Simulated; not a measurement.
Problem. Cs (bcc (W type), space group No. 229) is relaxed with the unnamed program at the PBE level (PAW). What lattice parameters of the conventional cell result?

Solution. a = 6.163 Å.

Measured, for comparison: a (Å) 6.039 [static lattice; 0 K; as given in Gábor I. Csonka, John P. Perdew, Adrienn Ruzsinszky et al., Physical Review B (2009), arXiv:0903.4037] against 6.163. The calculation is for a static lattice.

Space group Im-3m (bcc (W type)). Symmetry was held in the PBE relaxation. Spin–orbit coupling is left out wherever it is not named.

Potentials: the later of the program's two PAW sets.
